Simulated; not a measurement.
**LiPH₂+ (doublet): correlated methods under varied settings**

Aim: run LiPH₂+ (doublet) at one geometry under a spread of methods and options, and see what each costs and gives.

Computed with an electronic-structure code, Gaussian basis. Level: the settings change from run to run.

28 further runs of the same task are left out: 12 for a known fault of the program, 1 for a mislabelled method, 5 that didn't finish, 10 set aside as unsound or not needed.

### 1 What is computed

The geometry is a PBE0/def2-TZVP stationary point (not a proven minimum) of the parent state, kept for this charge and spin.

4 atoms, charge 1, spin multiplicity 2.

Atoms are counted from 1 here; the program's logs count them from 0.

Bond lengths: P1–H3 1.430 Å, P1–H4 1.420 Å. Angles: H3–P1–H4 93.2°.

Geometry (Å):

```xyz
4
charge 1, multiplicity 2
P     0.0000    0.0273    0.4890
Li    0.0000   -0.0011   -2.5774
H     0.0000    0.5043    1.8369
H     0.0000   -1.3360    0.8868
```

### 2 NEVPT2(1,6)/def2-mTZVP

Contents of in.yaml:

```yaml
crystal:
  periodic: [false, false, false]
  atoms:
    - {symbol: P, position_ang: [0.000000, 0.027316, 0.488956]}
    - {symbol: Li, position_ang: [0.000000, -0.001113, -2.577448]}
    - {symbol: H, position_ang: [0.000000, 0.504297, 1.836882]}
    - {symbol: H, position_ang: [0.000000, -1.336050, 0.886751]}
basis:
  gaussian: {orbitals: def2-mTZVP, fitting: {mean_field: def2-universal-jkfit}}
total_charge: 1
magnetization: {spin_polarized: false, initial_magnetization: 1}
correlation: {method: sc_nevpt2, electrons: outside_noble_gas, active_space: {window: {electrons: 1, orbitals: 6}}}
accuracy: high
```

On the command line:

```console
dft run in.yaml --threads 1 --pin off --events-out ev --progress --plain --max-ram 2393MiB
```

Output:

```text
Functional definition: HF
  name "HF"
  cite "Fock, Z. Phys. 61, 126 (1930) doi:10.1007/BF01340294"
  parent pbe
  exchange = exact_x
  correlation = 0
215 factors; integrals over basis functions are off by at most 1.2e0 eV
mean field evaluation 1: about -9499.4360 eV, gradient 1.3e1 eV
mean field evaluation 2: about -9500.0419 eV, gradient 3.9e0 eV
mean field evaluation 4: about -9500.0956 eV, gradient 1.7e-1 eV
mean field -9500.09585384 eV, -349.1220832323 hartree, gradient 2.6e-8 eV, S^2 0.750000; 0 other end points of the search recorded, 0 dependent functions left out
reference -9500.09585384 eV, -349.1220832323 hartree; 10, 9 occupied and 26, 27 virtual orbitals, 215 factors
state -9500.09585384 eV, -349.1220832323 hartree
state -9500.09585384 eV, -349.1220832323 hartree; corrected -9502.67126981 eV, -349.2167280237 hartree
WARN: 5 active orbitals are nearly empty or full. The corrections depend on them more than the energy does, and are more stable in an active space without them
Total energy: -9502.67126981 eV, -349.2167280237 hartree
```

It took 0.24 s on 1 thread of Intel Xeon Platinum 8488C, shared host.

From the report: 2 determinants; active occupations 1.00, 0.00, 0.00, 0.00, 0.00, 0.00. The report marks this result as in doubt.

### 3 CCSD(T) on UHF/6-31G

Contents of in.yaml:

```yaml
crystal:
  periodic: [false, false, false]
  atoms:
    - {symbol: P, position_ang: [0.000000, 0.027316, 0.488956]}
    - {symbol: Li, position_ang: [0.000000, -0.001113, -2.577448]}
    - {symbol: H, position_ang: [0.000000, 0.504297, 1.836882]}
    - {symbol: H, position_ang: [0.000000, -1.336050, 0.886751]}
basis:
  gaussian: {orbitals: 6-31G}
total_charge: 1
magnetization: {spin_polarized: true, initial_magnetization: 1}
correlation: {method: ccsd_t, electrons: outside_noble_gas}
accuracy: high
output: {forces: true}
```

Launched as before.

Output (excerpt; [...] marks lines left out):

```text
Functional definition: HF
  name "HF"
  cite "Fock, Z. Phys. 61, 126 (1930) doi:10.1007/BF01340294"
  parent pbe
[...]
565 factors; integrals over basis functions are off by at most 3.3e-9 eV
[...]
mean field -9498.72226189 eV, -349.0716046594 hartree, gradient 1.7e-8 eV, S^2 0.760771; 1 other end points of the search recorded, 0 dependent functions left out
determinant -9498.72226189 eV, -349.0716046594 hartree, with singles and doubles -9500.50928348 eV, -349.1372764915 hartree
determinant -9495.34146133 eV, -348.9473625302 hartree, with singles and doubles -9497.12967163 eV, -349.0130780466 hartree
6 core orbitals not correlated: weight in the atoms' cores, before any rotation towards them, 1.000 or more for the frozen orbitals, at most 0.000 for the correlated occupied ones
reference -9498.72226189 eV, -349.0716046594 hartree; 4, 3 occupied and 16, 17 virtual orbitals, 565 factors
second order -1.31236746 eV of doubles, -0.00000000 eV of singles
cycle   1  -1.78694657 eV  change   -1.9e-2 eV  update   1.2e-2
[...]
cycle  22  -1.79151382 eV  change  -3.7e-10 eV  update  3.1e-10
perturbative correction -0.01641580 eV, -0.0006032694 hartree
[...]
Total energy: -9500.53019151 eV, -349.1380448472 hartree
Atom 0 at     0.000000     0.027316     0.488956 Å, force     0.000000     0.070146    -0.591605 eV/Å
Atom 1 at     0.000000    -0.001113    -2.577448 Å, force    -0.000000     0.143316     0.422790 eV/Å
Atom 2 at     0.000000     0.504297     1.836882 Å, force     0.000000     0.539404     0.125140 eV/Å
Atom 3 at     0.000000    -1.336050     0.886751 Å, force     0.000000    -0.752867     0.043675 eV/Å
Dipole moment:     0.000000    -0.085719    -2.063066 e Å
```

Wall time 0.96 s (1 thread of Intel Xeon Platinum 8488C, shared host).

From the report: ⟨S²⟩ of the determinant 0.761 (pure doublet: 0.75); correlation -1.8079 eV; T1 0.009; largest double amplitude 0.04.

### 4 MP2 on ROHF/6-31G

Edit in.yaml of step 3 so:

```diff
@@ -10,5 +10,3 @@
 total_charge: 1
-magnetization: {spin_polarized: true, initial_magnetization: 1}
-correlation: {method: ccsd_t, electrons: outside_noble_gas}
-accuracy: high
-output: {forces: true}
+magnetization: {spin_polarized: false, initial_magnetization: 1}
+correlation: {method: mp2, electrons: outside_noble_gas}
```

Same command.

Output:

```text
Functional definition: HF
  name "HF"
  cite "Fock, Z. Phys. 61, 126 (1930) doi:10.1007/BF01340294"
  parent pbe
  exchange = exact_x
  correlation = 0
330 factors; integrals over basis functions are off by at most 2.5e-4 eV
mean field evaluation 1: about -9498.0965 eV, gradient 1.1e1 eV
mean field evaluation 2: about -9498.1480 eV, gradient 1.1e1 eV
mean field evaluation 4: about -9498.6611 eV, gradient 6.1e-1 eV
mean field evaluation 8: about -9498.6656 eV, gradient 1.0e-1 eV
mean field -9498.66572296 eV, -349.0695268919 hartree, gradient 2.4e-6 eV, S^2 0.750000; 0 other end points of the search recorded, 0 dependent functions left out
mean field evaluation 16: about -9498.6806 eV, gradient 1.9e0 eV
6 core orbitals not correlated: weight in the atoms' cores, before any rotation towards them, 1.000 or more for the frozen orbitals, at most 0.000 for the correlated occupied ones
reference -9498.66572296 eV, -349.0695268919 hartree; 4, 3 occupied and 16, 17 virtual orbitals, 330 factors
second order -1.32654580 eV of doubles, -0.02931356 eV of singles
Total energy: -9500.02158232 eV, -349.1193538044 hartree
```

Run time: 0.18 s. Hardware: 1 thread of Intel Xeon Platinum 8488C, shared host.

### 5 CASSCF(3,9)/6-31G

Edit in.yaml of step 4 so:

```diff
@@ -8,5 +8,6 @@
 basis:
-  gaussian: {orbitals: 6-31G}
+  gaussian: {orbitals: 6-31G, fitting: {mean_field: def2-universal-jkfit}, point_charges: [{charge: 1.00, position_ang: [3.493, 0.556, -0.657]}]}
 total_charge: 1
 magnetization: {spin_polarized: false, initial_magnetization: 1}
-correlation: {method: mp2, electrons: outside_noble_gas}
+hamiltonian: {pseudopotentials: {relativity: scalar}}
+correlation: {active_space: {window: {electrons: 3, orbitals: 9}, states: [{multiplicity: 2, weights: [1, 0.5, 1, 1]}, {multiplicity: 4, weights: [1]}]}}
```

The command is unchanged.

Output:

```text
Functional definition: HF
  name "HF"
  cite "Fock, Z. Phys. 61, 126 (1930) doi:10.1007/BF01340294"
  parent pbe
  exchange = exact_x
  correlation = 0
215 factors; integrals over basis functions are off by at most 9.2e-2 eV
mean field evaluation 1: about -9514.7898 eV, gradient 1.1e1 eV
mean field evaluation 2: about -9515.3003 eV, gradient 2.7e0 eV
mean field evaluation 4: about -9515.3451 eV, gradient 1.3e-1 eV
mean field -9515.34552759 eV, -349.6824984060 hartree, gradient 1.4e-6 eV, S^2 0.750000; 0 other end points of the search recorded, 0 dependent functions left out
reference -9515.34552759 eV, -349.6824984060 hartree; 10, 9 occupied and 16, 17 virtual orbitals, 215 factors
state -9515.62628098 eV, -349.6928159030 hartree
state -9512.28776155 eV, -349.5701275767 hartree
state -9510.74221926 eV, -349.5133299450 hartree
state -9509.44577370 eV, -349.4656864495 hartree
state -9510.13751252 eV, -349.4911073824 hartree
Total energy: -9511.57681494 eV, -349.5440007707 hartree
Relativity: scalar
```

Wall time 4.5 s (1 thread of Intel Xeon Platinum 8488C, shared host).

From the report: 324 determinants; active occupations (of the averaged states) 1.43, 0.88, 0.65, 0.02, 0.01, 0.01, 0.00, 0.00, 0.00.

### 6 BCCD on UHF/def2-TZVP

Contents of in.yaml:

```yaml
crystal:
  periodic: [false, false, false]
  atoms:
    - {symbol: P, position_ang: [0.000000, 0.027316, 0.488956]}
    - {symbol: Li, position_ang: [0.000000, -0.001113, -2.577448]}
    - {symbol: H, position_ang: [0.000000, 0.504297, 1.836882]}
    - {symbol: H, position_ang: [0.000000, -1.336050, 0.886751]}
basis:
  gaussian: {orbitals: def2-TZVP}
total_charge: 1
magnetization: {spin_polarized: true, initial_magnetization: 1}
correlation: {method: bccd, electrons: outside_noble_gas}
accuracy: high
scf: {lower_state_search: light}
```

Launched as before.

Output (excerpt; [...] marks lines left out):

```text
Functional definition: HF
  name "HF"
  cite "Fock, Z. Phys. 61, 126 (1930) doi:10.1007/BF01340294"
  parent pbe
[...]
1077 factors; integrals over basis functions are off by at most 3.4e-9 eV
[...]
mean field -9500.54314534 eV, -349.1385208919 hartree, gradient 1.8e-8 eV, S^2 0.770452; 1 other end points of the search recorded, 0 dependent functions left out
determinant -9500.54314534 eV, -349.1385208919 hartree, with singles and doubles -9504.84516650 eV, -349.2966172535 hartree
determinant -9497.09994294 eV, -349.0119855374 hartree, with singles and doubles -9501.59776616 eV, -349.1772774920 hartree
6 core orbitals not correlated: weight in the atoms' cores, before any rotation towards them, 1.000 or more for the frozen orbitals, at most 0.000 for the correlated occupied ones
reference -9500.54314534 eV, -349.1385208919 hartree; 4, 3 occupied and 53, 54 virtual orbitals, 1077 factors
second order -3.50597466 eV of doubles, -0.00000000 eV of singles
cycle   1  -4.25063432 eV  change   -2.3e-1 eV  update   1.6e-2
[...]
cycle  22  -4.25653608 eV  change   2.1e-10 eV  update  4.4e-10
Total energy: -9504.79968142 eV, -349.2949457075 hartree
```

Run time: 3.9 s. Hardware: 1 thread of Intel Xeon Platinum 8488C, shared host; peak memory 0.39 GiB.

From the report: ⟨S²⟩ of the determinant 0.770 (pure doublet: 0.75); correlation -4.2565 eV; largest double amplitude 0.04.

### 7 All runs side by side

Where basis and cores are those of an earlier FCI/6-31G run (-9500.5366 eV), and the state is the same kind, the miss against it is given. † marks a result that the program doubts.

| level | correlated | functions | energy (eV) | from FCI (meV) | time |
| --- | --- | --- | --- | --- | --- |
| NEVPT2(1,6)/def2-mTZVP † | outside noble gas | 36 | -9502.6713 |  | 0.24 s |
| CCSD(T) on UHF/6-31G | outside noble gas | 26 | -9500.5302 | 6.4 | 0.96 s |
| MP2 on ROHF/6-31G | outside noble gas | 26 | -9500.0216 | 515.0 | 0.18 s |
| CASSCF(3,9)/6-31G (mean of several states, beside a point charge, relativity set) |  | 26 | -9511.5768 |  | 4.5 s |
| BCCD on UHF/def2-TZVP | outside noble gas | 63 | -9504.7997 |  | 3.9 s |

### 8 Results

| quantity | value |
| --- | --- |
| runs | 5 |
| quickest | MP2 on ROHF/6-31G, 0.18 s |
| slowest | CASSCF(3,9)/6-31G (mean of several states, beside a point charge, relativity set), 4.5 s |

**Reading.** Total energies in different bases, with other cores or another treatment of relativity can't be set against each other. CASSCF(3,9)/6-31G (mean of several states, beside a point charge, relativity set) took 25 times as long as MP2 on ROHF/6-31G; the jobs differ in more than the method. Among the correlated runs with a miss given, it spans +6 to +515 meV.
